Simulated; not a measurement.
Computed properties of Sb₂Pt

Sb2Pt:
```xyz
12
Lattice="6.5031 0.0000 0.0000 0.0000 6.5031 0.0000 0.0000 0.0000 6.5031" Properties=species:S:1:pos:R:3 pbc="T T T"
Pt     0.0000     0.0000     0.0000
Pt     3.2515     0.0000     3.2515
Pt     3.2515     3.2515     0.0000
Pt     0.0000     3.2515     3.2515
Sb     2.4418     2.4418     2.4418
Sb     0.8097     4.0612     5.6934
Sb     5.6934     0.8097     4.0612
Sb     4.0612     5.6934     0.8097
Sb     4.0612     4.0612     4.0612
Sb     5.6934     2.4418     0.8097
Sb     0.8097     5.6934     2.4418
Sb     2.4418     0.8097     5.6934
```

Space group Pa-3 (No. 205); conventional cell a = 6.503 Å, b = 6.503 Å, c = 6.503 Å, α = 90.00°, β = 90.00°, γ = 90.00°.

Method: r²SCAN (plane waves, PAW). Geometry: relaxed at this level of theory. Other levels are named where they apply.

Cell and energy:

```json
{
 "volume_per_atom": "22.92 Å³",
 "density": "10.59 g/cm³",
 "Formation energy from the elements (no fitted shifts)": "-0.53 eV/atom"
}
```

Electronic structure:

```json
{
  "electronic_character": "no gap, with almost no states at the Fermi level (zero-gap or semimetallic)",
  "Density of states at the Fermi level": "0.01 states/eV per atom (mean over ±0.08 eV)",
  "Gap with spin–orbit coupling": "none (metallic)"
}
```

Mechanics:

```json
{
  "Bulk modulus (Birch–Murnaghan fit)": "117 GPa",
  "Pressure derivative B′": "5.3"
}
```

Charges:

```json
{
  "bader_charges": "Pt -0.88, Sb +0.44 e"
}
```

Measured values beside these (the calculation is for a static lattice, so differences also hold thermal and zero-point effects unless the basis says static lattice):

| quantity | measured | r²SCAN | basis and source |
|---|---|---|---|
| gap (eV) | 0.11 | 0.00 (0.00 with spin–orbit coupling) | 0 K or low temperature; as given in Y. Saeed, N. Singh, D. Parker et al., Journal of Applied Physics (2013), arXiv:1402.4256 |
| a (Å) | 6.440 | 6.503 | temperature not stated; as given in Y. Saeed, N. Singh, D. Parker et al., Journal of Applied Physics (2013), arXiv:1402.4256 |

Symmetry was held in the r²SCAN relaxation. The run is not spin-polarised. The references are the lowest solids computed at this level, not always the standard phases. Scalar-relativistic: spin–orbit coupling is off unless named, which matters more the heavier the elements.

Potentials: the later of the program's two PAW sets.
